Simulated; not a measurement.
# BeBH (triplet): PBE, revPBE, r2SCAN, PBE0, B3LYP over vertical spin and charge gaps and displaced geometries, cc-pVTZ, part 2 of 3

Gaussian basis; cc-pVTZ, all electrons in the functionals.

## (17) r2SCAN, displaced geometry v2

in.yaml reads:

```yaml
crystal:
  periodic: [false, false, false]
  atoms:
    - {symbol: B, position_ang: [0.084376, 0.005225, 0.202804]}
    - {symbol: Be, position_ang: [-0.080498, 0.013599, -1.598416]}
    - {symbol: H, position_ang: [-0.003878, -0.018825, 1.395612]}
basis:
  gaussian: {orbitals: cc-pVTZ}
magnetization: {spin_polarized: true, initial_magnetization: 2}
hamiltonian: {xc: {name: r2SCAN}}
output: {forces: true}
```

Launch:

```
$ dft run in.yaml --threads 1 --pin off --events-out ev --progress --plain --max-ram 2393MiB
```

The log of the run:

```text
Functional definition: r2SCAN
  name "r2SCAN"
  cite "Furness, Kaplan, Ning, Perdew & Sun, J. Phys. Chem. Lett. 11, 8208 (2020) doi:10.1021/acs.jpclett.0c02405"
  cite "Furness, Kaplan, Ning, Perdew & Sun, J. Phys. Chem. Lett. 11, 9248 (2020) doi:10.1021/acs.jpclett.0c03077"
  parent r2scan
  parameter k0 = 0.174
  parameter k1 = 0.065
  parameter a1 = 4.9479
  exchange = r2scan_x(k0 = k0, k1 = k1, a1 = a1)
  correlation = r2scan_c
434 factors; their error is unknown
mean field evaluation 1: about -1082.4588 eV, gradient 2.3e1 eV
mean field evaluation 2: about -1063.9391 eV, gradient 4.3e1 eV
mean field evaluation 4: about -1087.6875 eV, gradient 7.0e0 eV
mean field evaluation 8: about -1088.3517 eV, gradient 9.6e-2 eV
mean field evaluation 16: about -1088.3330 eV, gradient 4.2e-3 eV
mean field evaluation 32: about -1088.3330 eV, gradient 9.1e-7 eV
mean field evaluation 64: about -1088.3132 eV, gradient 1.4e-1 eV
mean field -1088.33304526 eV, -39.9955017148 hartree, gradient 5.6e-9 eV, S^2 2.021258; 7 other end points of the search recorded, 0 dependent functions left out
the calculation of the forces begins
reference -1088.33306048 eV, -39.9955022740 hartree; 6, 4 occupied and 68, 70 virtual orbitals, 434 factors
Total energy: -1088.33306048 eV, -39.9955022740 hartree
Atom 0 at     0.084376     0.005225     0.202804 Å, force     0.090997     0.007317     0.091551 eV/Å
Atom 1 at    -0.080498     0.013599    -1.598416 Å, force    -0.036016    -0.004893     0.114688 eV/Å
Atom 2 at    -0.003878    -0.018825     1.395612 Å, force    -0.054980    -0.002425    -0.206239 eV/Å
Dipole moment:     0.143632     0.012679     0.059147 e Å
```

Run time: 17 s. Hardware: 1 thread of Intel Xeon at 2.70GHz, shared host.

From the report: ⟨S²⟩ of the determinant 2.021 (pure triplet: 2.00).

From charge 0, triplet: -1.5 kJ/mol.

## (18) PBE0, charge 0, triplet

in.yaml reads:

```yaml
crystal:
  periodic: [false, false, false]
  atoms:
    - {symbol: B, position_ang: [0.000000, 0.000000, 0.207806]}
    - {symbol: Be, position_ang: [0.000000, 0.000000, -1.605007]}
    - {symbol: H, position_ang: [0.000000, 0.000000, 1.397201]}
basis:
  gaussian: {orbitals: cc-pVTZ}
magnetization: {spin_polarized: true, initial_magnetization: 2}
hamiltonian: {xc: {name: PBE0}}
output: {forces: true, orbitals: {seedname: orbitals}}
```

The command is unchanged.

The log of the run, cut to the lines that bear on the results:

```text
Functional definition: PBE0
  name "PBE0"
  cite "Adamo & Barone, J. Chem. Phys. 110, 6158 (1999) doi:10.1063/1.478522"
  cite "Perdew, Burke & Ernzerhof, Phys. Rev. Lett. 77, 3865 (1996) doi:10.1103/PhysRevLett.77.3865"
  parent pbe
[...]
434 factors; their error is unknown
[...]
mean field -1087.29772357 eV, -39.9574543443 hartree, gradient 1.2e-5 eV, S^2 2.004031; 5 other end points of the search recorded, 0 dependent functions left out
[...]
reference -1087.29775220 eV, -39.9574553964 hartree; 6, 4 occupied and 68, 70 virtual orbitals, 434 factors
Total energy: -1087.29775220 eV, -39.9574553964 hartree
Atom 0 at     0.000000     0.000000     0.207806 Å, force     0.000000     0.000000    -0.010305 eV/Å
Atom 1 at     0.000000     0.000000    -1.605007 Å, force    -0.000000    -0.000000     0.028805 eV/Å
Atom 2 at     0.000000     0.000000     1.397201 Å, force    -0.000000    -0.000000    -0.018500 eV/Å
Dipole moment:    -0.000000     0.000000     0.207260 e Å
```

Run time: 6.5 s. Hardware: 1 thread of Intel Xeon at 2.70GHz, shared host.

From the report: ⟨S²⟩ of the determinant 2.004 (pure triplet: 2.00).

Orbitals, density, ELF and potential are computed afterwards from the orbital file.

Frontier orbitals at PBE0/cc-pVTZ (alpha spin), with the share of their density that lies nearest to each atom:

| orbital | energy (eV) | lies on |
| --- | --- | --- |
| HOMO-1 | -5.75 | B1 72 %; Be2 21 %; H3 7 % |
| HOMO | -5.42 | Be2 90 %; B1 8 % |
| LUMO | -3.30 | B1 64 %; Be2 29 %; H3 7 % |

ELF in a plane through or near 3 of the atoms.

Values, 10 rows by 14 columns:
```
0.00 0.00 0.01 0.04 0.03 0.03 0.06 0.06 0.02 0.00 0.00 0.00 0.00 0.00
0.00 0.08 0.39 0.44 0.24 0.24 0.44 0.42 0.18 0.05 0.01 0.00 0.00 0.00
0.02 0.46 0.85 0.78 0.43 0.47 0.77 0.65 0.35 0.22 0.12 0.01 0.00 0.00
0.20 0.91 0.98 0.93 0.38 0.71 0.94 0.77 0.70 0.85 0.84 0.34 0.00 0.00
0.49 0.98 1.00 0.59 0.24 0.36 0.97 0.17 0.94 1.00 1.00 0.85 0.01 0.00
0.55 0.98 1.00 0.41 1.00 0.30 0.96 0.95 0.95 1.00 1.00 0.90 0.01 0.00
0.36 0.96 0.99 0.87 0.09 0.60 0.96 0.55 0.85 0.97 0.97 0.67 0.00 0.00
0.08 0.76 0.95 0.89 0.49 0.61 0.88 0.75 0.51 0.53 0.44 0.08 0.00 0.00
0.01 0.30 0.74 0.69 0.37 0.39 0.68 0.59 0.29 0.13 0.05 0.00 0.00 0.00
0.00 0.01 0.10 0.17 0.11 0.11 0.20 0.21 0.09 0.02 0.00 0.00 0.00 0.00
```
The map spans 8.4 Å across and 5.2 Å up, centred on the molecule. Atoms in the plane (x, y in Å): B1 (0.2, 0.0), Be2 (-1.6, 0.0), H3 (1.4, 0.0).

On the surface of density 0.002 e/bohr³ the electrostatic potential runs from -0.62 V near Be2 to 1.85 V near B1.

The spin density lies nearest to Be2 55 %; B1 41 %.

## (19) PBE0, charge 0, singlet

in.yaml, as its differences from that of step 18:

```diff
@@ -8,4 +8,4 @@
   gaussian: {orbitals: cc-pVTZ}
-magnetization: {spin_polarized: true, initial_magnetization: 2}
+magnetization: {spin_polarized: true, initial_magnetization: 0}
 hamiltonian: {xc: {name: PBE0}}
-output: {forces: true, orbitals: {seedname: orbitals}}
+output: {orbitals: {seedname: orbitals}}
```

The command is unchanged.

The log of the run, cut to the lines that bear on the results:

```text
Functional definition: PBE0
  name "PBE0"
  cite "Adamo & Barone, J. Chem. Phys. 110, 6158 (1999) doi:10.1063/1.478522"
  cite "Perdew, Burke & Ernzerhof, Phys. Rev. Lett. 77, 3865 (1996) doi:10.1103/PhysRevLett.77.3865"
  parent pbe
[...]
434 factors; their error is unknown
[...]
mean field -1087.16717991 eV, -39.9526569532 hartree, gradient 8.5e-6 eV, S^2 1.004470; 11 other end points of the search recorded, 0 dependent functions left out
reference -1087.16720758 eV, -39.9526579701 hartree; 5, 5 occupied and 69, 69 virtual orbitals, 434 factors
Total energy: -1087.16720758 eV, -39.9526579701 hartree
```

Run time: 7 s. Hardware: 1 thread of Intel Xeon at 2.70GHz, shared host.

From the report: ⟨S²⟩ of the determinant 1.004 (pure singlet: 0.00). The determinant is far from a pure spin state, so its energy mixes those of several spin states (harmless only where they are near-degenerate, as at dissociation).

From charge 0, triplet: +12.6 kJ/mol.

## (20) PBE0, charge 0, quintet

in.yaml, as its differences from that of step 19:

```diff
@@ -8,3 +8,3 @@
   gaussian: {orbitals: cc-pVTZ}
-magnetization: {spin_polarized: true, initial_magnetization: 0}
+magnetization: {spin_polarized: true, initial_magnetization: 4}
 hamiltonian: {xc: {name: PBE0}}
```

Launched as before.

The log of the run, cut to the lines that bear on the results:

```text
Functional definition: PBE0
  name "PBE0"
  cite "Adamo & Barone, J. Chem. Phys. 110, 6158 (1999) doi:10.1063/1.478522"
  cite "Perdew, Burke & Ernzerhof, Phys. Rev. Lett. 77, 3865 (1996) doi:10.1103/PhysRevLett.77.3865"
  parent pbe
[...]
434 factors; their error is unknown
[...]
mean field -1084.44728648 eV, -39.8527027135 hartree, gradient 8.2e-5 eV, S^2 6.001007; 0 other end points of the search recorded, 0 dependent functions left out
reference -1084.44731556 eV, -39.8527037819 hartree; 7, 3 occupied and 67, 71 virtual orbitals, 434 factors
Total energy: -1084.44731556 eV, -39.8527037819 hartree
```

It took 1.9 s on 1 thread of Intel Xeon at 2.70GHz, shared host.

From the report: ⟨S²⟩ of the determinant 6.001 (pure quintet: 6.00).

From charge 0, triplet: +275.0 kJ/mol.

Orbitals, density, ELF and potential are computed afterwards from the orbital file.

Frontier orbitals at PBE0/cc-pVTZ (alpha spin), with the share of their density that lies nearest to each atom:

| orbital | energy (eV) | lies on |
| --- | --- | --- |
| HOMO-1 | -6.56 | B1 70 %; Be2 25 % |
| HOMO | -6.01 | Be2 92 %; B1 6 % |
| LUMO | -0.72 | Be2 71 %; B1 23 %; H3 7 % |

ELF in a plane through or near 3 of the atoms.

Values, 10 rows by 14 columns:
```
0.00 0.00 0.01 0.03 0.03 0.02 0.03 0.03 0.01 0.00 0.00 0.00 0.00 0.00
0.00 0.04 0.29 0.39 0.22 0.14 0.22 0.24 0.12 0.03 0.01 0.00 0.00 0.00
0.01 0.31 0.76 0.73 0.40 0.27 0.48 0.49 0.31 0.19 0.08 0.01 0.00 0.00
0.10 0.81 0.96 0.90 0.38 0.38 0.72 0.69 0.68 0.81 0.77 0.20 0.00 0.00
0.29 0.94 0.98 0.57 0.24 0.15 0.68 0.17 0.89 1.00 0.99 0.75 0.00 0.00
0.34 0.95 0.99 0.39 1.00 0.13 0.57 0.95 0.89 1.00 1.00 0.82 0.00 0.00
0.19 0.90 0.98 0.83 0.10 0.29 0.74 0.49 0.82 0.96 0.95 0.51 0.00 0.00
0.04 0.60 0.90 0.85 0.47 0.35 0.63 0.63 0.49 0.49 0.35 0.04 0.00 0.00
0.00 0.19 0.62 0.64 0.34 0.23 0.40 0.41 0.24 0.11 0.03 0.00 0.00 0.00
0.00 0.01 0.06 0.14 0.10 0.07 0.09 0.10 0.05 0.01 0.00 0.00 0.00 0.00
```
The map spans 8.4 Å across and 5.2 Å up, centred on the molecule. Atoms in the plane (x, y in Å): B1 (0.2, 0.0), Be2 (-1.6, 0.0), H3 (1.4, 0.0).

log10 of the density (e/Å³) in the same plane.

Ten even steps from ' ' (-4.0) to '@' (1.3):
```
    ......::::::::::::::::::::::::......                
  ....::::::::----------------::::::::....              
....::::::--------------------------::::....            
..::::------======================------::::..          
..::::----================++========------::..          
::::----====++++++++++++++++++++++++====----::..        
::----====++++++++++++++**********++++++==----..        
::----==++++**************************++++==--::..      
::--====++******%%##******##%%########**++==--::..      
::--====++****##@@@@##**####@@%%########**++==::..      
::--====++****##@@@@##**####@@%%########**++==::..      
::--====++******####******############**++==--::..      
::----==++++**************************++++==--::..      
::----====++++++++++++++**********++++++==----..        
::::----====++++++++++++++++++++++++====----::..        
..::::----==========================------::..          
..::::----========================------::::..          
....::::::--------------------------::::....            
  ....::::::::----------------::::::::....              
    ......::::::::::::::::::::::::......                
```
The map spans 8.4 Å across and 5.2 Å up, centred on the molecule. Atoms in the plane (x, y in Å): B1 (0.2, 0.0), Be2 (-1.6, 0.0), H3 (1.4, 0.0).

On the surface of density 0.002 e/bohr³ the electrostatic potential runs from -0.29 to 0.97 V.

The spin density lies nearest to B1 52 %; Be2 43 %.

## (21) PBE0, charge 1, doublet

in.yaml, as its differences from that of step 20:

```diff
@@ -8,4 +8,5 @@
   gaussian: {orbitals: cc-pVTZ}
-magnetization: {spin_polarized: true, initial_magnetization: 4}
+total_charge: 1
+magnetization: {spin_polarized: true, initial_magnetization: 1}
 hamiltonian: {xc: {name: PBE0}}
-output: {orbitals: {seedname: orbitals}}
+output: {forces: true, orbitals: {seedname: orbitals}}
```

Launched as before.

The log of the run, cut to the lines that bear on the results:

```text
Functional definition: PBE0
  name "PBE0"
  cite "Adamo & Barone, J. Chem. Phys. 110, 6158 (1999) doi:10.1063/1.478522"
  cite "Perdew, Burke & Ernzerhof, Phys. Rev. Lett. 77, 3865 (1996) doi:10.1103/PhysRevLett.77.3865"
  parent pbe
[...]
434 factors; their error is unknown
[...]
mean field -1079.46133014 eV, -39.6694721975 hartree, gradient 5.8e-6 eV, S^2 0.757840; 4 other end points of the search recorded, 0 dependent functions left out
[...]
WARN: the results are in doubt because the forces break the atoms' symmetry
Total energy: -1079.46136216 eV, -39.6694733741 hartree
Atom 0 at     0.000000     0.000000     0.207806 Å, force     0.630815    -0.000000    -0.122433 eV/Å
Atom 1 at     0.000000     0.000000    -1.605007 Å, force    -0.249912     0.000000     0.371442 eV/Å
Atom 2 at     0.000000     0.000000     1.397201 Å, force    -0.380903     0.000000    -0.249008 eV/Å
Dipole moment:     0.182588    -0.000000    -0.789654 e Å
In doubt: the forces break the atoms' symmetry
```

Wall time 6 s (1 thread of Intel Xeon at 2.70GHz, shared host).

From the report: ⟨S²⟩ of the determinant 0.758 (pure doublet: 0.75). Mind the lines of doubt at the end of the log.

From charge 0, triplet: +756.1 kJ/mol.

The fields below are evaluated on a grid from the run's orbitals.

Frontier orbitals at PBE0/cc-pVTZ (alpha spin), with the share of their density that lies nearest to each atom:

| orbital | energy (eV) | lies on |
| --- | --- | --- |
| HOMO | -12.01 | B1 51 %; Be2 46 % |
| LUMO | -9.98 | Be2 73 %; B1 24 % |

ELF in a plane through or near 3 of the atoms.

Ten even steps from '0' (0.00) to '9' (1.00):
```
0000000000000000000000000000
0000000000000000000000000000
0000000000000000000000000000
0000000000110000000000000000
0000011101121000012210000000
0000232112454201257762000000
0002553112687512689997200000
0015873001699714999999600000
0027961031399512999999800000
0037961598389282999999800000
0038961698289292999999800000
0027961061399502999999800000
0015873001599714999999600000
0002553112687512689997200000
0000232112454201257752000000
0000011101121000012210000000
0000000000110000000000000000
0000000000000000000000000000
0000000000000000000000000000
0000000000000000000000000000
```
The map spans 8.4 Å across and 5.2 Å up, centred on the molecule. Atoms in the plane (x, y in Å): B1 (0.2, 0.0), Be2 (-1.6, 0.0), H3 (1.4, 0.0).

On the surface of density 0.002 e/bohr³ the electrostatic potential runs from 4.97 to 16.08 V.

The spin density lies nearest to B1 51 %; Be2 45 %.

## (22) PBE0, charge 1, quartet

in.yaml, as its differences from that of step 21:

```diff
@@ -9,4 +9,4 @@
 total_charge: 1
-magnetization: {spin_polarized: true, initial_magnetization: 1}
+magnetization: {spin_polarized: true, initial_magnetization: 3}
 hamiltonian: {xc: {name: PBE0}}
-output: {forces: true, orbitals: {seedname: orbitals}}
+output: {orbitals: {seedname: orbitals}}
```

Same command.

The log of the run, cut to the lines that bear on the results:

```text
Functional definition: PBE0
  name "PBE0"
  cite "Adamo & Barone, J. Chem. Phys. 110, 6158 (1999) doi:10.1063/1.478522"
  cite "Perdew, Burke & Ernzerhof, Phys. Rev. Lett. 77, 3865 (1996) doi:10.1103/PhysRevLett.77.3865"
  parent pbe
[...]
434 factors; their error is unknown
[...]
mean field -1076.04588226 eV, -39.5439568031 hartree, gradient 5.1e-6 eV, S^2 3.750992; 1 other end points of the search recorded, 0 dependent functions left out
reference -1076.04591673 eV, -39.5439580699 hartree; 6, 3 occupied and 68, 71 virtual orbitals, 434 factors
Total energy: -1076.04591673 eV, -39.5439580699 hartree
```

Wall time 2.7 s (1 thread of Intel Xeon at 2.70GHz, shared host).

From the report: ⟨S²⟩ of the determinant 3.751 (pure quartet: 3.75).

From charge 0, triplet: +1085.6 kJ/mol.

## (23) PBE0, displaced geometry v1

in.yaml reads:

```yaml
crystal:
  periodic: [false, false, false]
  atoms:
    - {symbol: B, position_ang: [-0.015433, -0.009008, 0.229446]}
    - {symbol: Be, position_ang: [-0.016266, -0.025151, -1.594520]}
    - {symbol: H, position_ang: [0.031698, 0.034159, 1.365074]}
basis:
  gaussian: {orbitals: cc-pVTZ}
magnetization: {spin_polarized: true, initial_magnetization: 2}
hamiltonian: {xc: {name: PBE0}}
output: {orbitals: {seedname: orbitals}}
```

Same command.

The log of the run, cut to the lines that bear on the results:

```text
Functional definition: PBE0
  name "PBE0"
  cite "Adamo & Barone, J. Chem. Phys. 110, 6158 (1999) doi:10.1063/1.478522"
  cite "Perdew, Burke & Ernzerhof, Phys. Rev. Lett. 77, 3865 (1996) doi:10.1103/PhysRevLett.77.3865"
  parent pbe
[...]
434 factors; their error is unknown
[...]
mean field -1087.26106108 eV, -39.9561070228 hartree, gradient 6.9e-6 eV, S^2 2.004640; 3 other end points of the search recorded, 0 dependent functions left out
reference -1087.26109003 eV, -39.9561080867 hartree; 6, 4 occupied and 68, 70 virtual orbitals, 434 factors
Total energy: -1087.26109003 eV, -39.9561080867 hartree
```

It took 4 s on 1 thread of Intel Xeon at 2.70GHz, shared host.

From the report: ⟨S²⟩ of the determinant 2.005 (pure triplet: 2.00).

From charge 0, triplet: +3.5 kJ/mol.

## (24) PBE0, displaced geometry v2

in.yaml reads:

```yaml
crystal:
  periodic: [false, false, false]
  atoms:
    - {symbol: B, position_ang: [0.084376, 0.005225, 0.202804]}
    - {symbol: Be, position_ang: [-0.080498, 0.013599, -1.598416]}
    - {symbol: H, position_ang: [-0.003878, -0.018825, 1.395612]}
basis:
  gaussian: {orbitals: cc-pVTZ}
magnetization: {spin_polarized: true, initial_magnetization: 2}
hamiltonian: {xc: {name: PBE0}}
output: {forces: true, orbitals: {seedname: orbitals}}
```

Launched as before.

The log of the run, cut to the lines that bear on the results:

```text
Functional definition: PBE0
  name "PBE0"
  cite "Adamo & Barone, J. Chem. Phys. 110, 6158 (1999) doi:10.1063/1.478522"
  cite "Perdew, Burke & Ernzerhof, Phys. Rev. Lett. 77, 3865 (1996) doi:10.1103/PhysRevLett.77.3865"
  parent pbe
[...]
434 factors; their error is unknown
[...]
mean field -1087.29480263 eV, -39.9573470018 hartree, gradient 6.8e-6 eV, S^2 2.009239; 3 other end points of the search recorded, 0 dependent functions left out
[...]
reference -1087.29483146 eV, -39.9573480614 hartree; 6, 4 occupied and 68, 70 virtual orbitals, 434 factors
Total energy: -1087.29483146 eV, -39.9573480614 hartree
Atom 0 at     0.084376     0.005225     0.202804 Å, force    -0.086775    -0.009371     0.093628 eV/Å
Atom 1 at    -0.080498     0.013599    -1.598416 Å, force     0.034006     0.002053     0.085732 eV/Å
Atom 2 at    -0.003878    -0.018825     1.395612 Å, force     0.052769     0.007318    -0.179359 eV/Å
Dipole moment:     0.115086     0.009000     0.135022 e Å
```

Run time: 3.8 s. Hardware: 1 thread of Intel Xeon at 2.70GHz, shared host.

From the report: ⟨S²⟩ of the determinant 2.009 (pure triplet: 2.00).

From charge 0, triplet: +0.3 kJ/mol.

## (25) B3LYP, charge 0, triplet

in.yaml reads:

```yaml
crystal:
  periodic: [false, false, false]
  atoms:
    - {symbol: B, position_ang: [0.000000, 0.000000, 0.207806]}
    - {symbol: Be, position_ang: [0.000000, 0.000000, -1.605007]}
    - {symbol: H, position_ang: [0.000000, 0.000000, 1.397201]}
basis:
  gaussian: {orbitals: cc-pVTZ}
magnetization: {spin_polarized: true, initial_magnetization: 2}
hamiltonian: {xc: {name: B3LYP}}
```

Same command.

The log of the run, cut to the lines that bear on the results:

```text
Functional definition: B3LYP
  name "B3LYP"
  cite "Stephens, Devlin, Chabalowski & Frisch, J. Phys. Chem. 98, 11623 (1994) doi:10.1021/j100096a001"
  cite "Becke, Phys. Rev. A 38, 3098 (1988) doi:10.1103/PhysRevA.38.3098"
  cite "Lee, Yang & Parr, Phys. Rev. B 37, 785 (1988) doi:10.1103/PhysRevB.37.785"
  cite "Vosko, Wilk & Nusair, Can. J. Phys. 58, 1200 (1980) doi:10.1139/p80-159"
[...]
434 factors; their error is unknown
[...]
mean field -1089.43287792 eV, -40.0359198194 hartree, gradient 1.1e-5 eV, S^2 2.003204; 6 other end points of the search recorded, 0 dependent functions left out
reference -1089.43307174 eV, -40.0359269423 hartree; 6, 4 occupied and 68, 70 virtual orbitals, 434 factors
Total energy: -1089.43307174 eV, -40.0359269423 hartree
```

Run time: 6.5 s. Hardware: 1 thread of Intel Xeon at 2.70GHz, shared host.

From the report: ⟨S²⟩ of the determinant 2.003 (pure triplet: 2.00).

## (26) B3LYP, charge 0, singlet

in.yaml, as its differences from that of step 25:

```diff
@@ -8,3 +8,3 @@
   gaussian: {orbitals: cc-pVTZ}
-magnetization: {spin_polarized: true, initial_magnetization: 2}
+magnetization: {spin_polarized: true, initial_magnetization: 0}
 hamiltonian: {xc: {name: B3LYP}}
```

Launched as before.

The log of the run, cut to the lines that bear on the results:

```text
Functional definition: B3LYP
  name "B3LYP"
  cite "Stephens, Devlin, Chabalowski & Frisch, J. Phys. Chem. 98, 11623 (1994) doi:10.1021/j100096a001"
  cite "Becke, Phys. Rev. A 38, 3098 (1988) doi:10.1103/PhysRevA.38.3098"
  cite "Lee, Yang & Parr, Phys. Rev. B 37, 785 (1988) doi:10.1103/PhysRevB.37.785"
  cite "Vosko, Wilk & Nusair, Can. J. Phys. 58, 1200 (1980) doi:10.1139/p80-159"
[...]
434 factors; their error is unknown
[...]
mean field -1089.33332930 eV, -40.0322614753 hartree, gradient 7.8e-6 eV, S^2 1.003120; 11 other end points of the search recorded, 0 dependent functions left out
reference -1089.33352356 eV, -40.0322686140 hartree; 5, 5 occupied and 69, 69 virtual orbitals, 434 factors
Total energy: -1089.33352356 eV, -40.0322686140 hartree
```

It took 6 s on 1 thread of Intel Xeon at 2.70GHz, shared host.

From the report: ⟨S²⟩ of the determinant 1.003 (pure singlet: 0.00). The determinant is far from a pure spin state, so its energy mixes those of several spin states (harmless only where they are near-degenerate, as at dissociation).

From charge 0, triplet: +9.6 kJ/mol.

## (27) B3LYP, charge 0, quintet

in.yaml, as its differences from that of step 26:

```diff
@@ -8,3 +8,3 @@
   gaussian: {orbitals: cc-pVTZ}
-magnetization: {spin_polarized: true, initial_magnetization: 0}
+magnetization: {spin_polarized: true, initial_magnetization: 4}
 hamiltonian: {xc: {name: B3LYP}}
```

Launched as before.

The log of the run, cut to the lines that bear on the results:

```text
Functional definition: B3LYP
  name "B3LYP"
  cite "Stephens, Devlin, Chabalowski & Frisch, J. Phys. Chem. 98, 11623 (1994) doi:10.1021/j100096a001"
  cite "Becke, Phys. Rev. A 38, 3098 (1988) doi:10.1103/PhysRevA.38.3098"
  cite "Lee, Yang & Parr, Phys. Rev. B 37, 785 (1988) doi:10.1103/PhysRevB.37.785"
  cite "Vosko, Wilk & Nusair, Can. J. Phys. 58, 1200 (1980) doi:10.1139/p80-159"
[...]
434 factors; their error is unknown
[...]
mean field -1086.23901191 eV, -39.9185474086 hartree, gradient 7.1e-5 eV, S^2 6.000866; 0 other end points of the search recorded, 0 dependent functions left out
reference -1086.23921713 eV, -39.9185549502 hartree; 7, 3 occupied and 67, 71 virtual orbitals, 434 factors
Total energy: -1086.23921713 eV, -39.9185549502 hartree
```

It took 1.4 s on 1 thread of Intel Xeon at 2.70GHz, shared host.

From the report: ⟨S²⟩ of the determinant 6.001 (pure quintet: 6.00).

From charge 0, triplet: +308.2 kJ/mol.

(Part 2 of 3 ends here.)
